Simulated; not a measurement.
InAgSe₂:
```
InAgSe2
1.0
   -3.03135     3.03135     5.93850
    3.03135    -3.03135     5.93850
    3.03135     3.03135    -5.93850
Ag Se In
2 4 2
Cartesian
  0.00000   0.00000   0.00000
  0.00000   3.03135   2.96925
  1.51398   1.51567   1.48462
 -1.51567   1.51737   4.45387
  1.51737   1.51567   7.42312
  4.54702   1.51398  -1.48462
  0.00000   0.00000   5.93850
  3.03135   0.00000   2.96925
```

Relaxed with PBEsol. Special points in fractions of this cell's reciprocal vectors: Γ (0.000, 0.000, 0.000); X (0.000, 0.000, 0.500); P (0.250, 0.250, 0.250); N (0.000, 0.500, 0.000); M (0.500, 0.500, -0.500); S (0.315, 0.685, -0.315); S0 (-0.315, 0.315, 0.315); R (-0.130, 0.130, 0.500); G (0.500, 0.500, -0.130).

**Question.** List the band energies nearest the Fermi level at these points for DFT-PBEsol with PAW potentials.

**Answer.** In eV from the Fermi level; about four levels below and three above (degenerate sets whole), none deeper than 8.9 eV; points with the same levels are listed once.

```csv
k,below,above
Γ,-1.97 -1.97 -0.16 -0.14 -0.14,0.00 2.31 2.68
X,-0.91 -0.91 -0.51 -0.51,1.29 1.29 3.33 3.33
P,-0.89 -0.89 -0.73 -0.73,1.62 1.62 3.02 3.02
N,-1.56 -1.27 -1.20 -0.54,2.02 2.56 3.22
M,-1.29 -1.29 -0.95 -0.95,2.18 2.18 2.33 2.33
S,-1.66 -1.35 -0.79 -0.56,2.12 2.32 2.65
R,-0.94 -0.94 -0.71 -0.71,1.51 1.51 3.67 3.67
```

Space group I-42d (chalcopyrite). The cell was relaxed with PBEsol under the symmetry of its start. No spin polarisation was allowed. The measured gap is 1.24 eV (direct or pseudo-direct at Γ; temperature not stated; as given in Arghya Ghosh, Subrata Jana, Dimple Rani et al., Physical review. B. (2024), arXiv:2401.16805), which this level misses. The Fermi level of a semimetal is unsure by some 0.05 eV on such meshes. Scalar-relativistic: spin–orbit coupling is off unless named, which matters more the heavier the elements.

Potentials: the later of the program's two PAW sets.
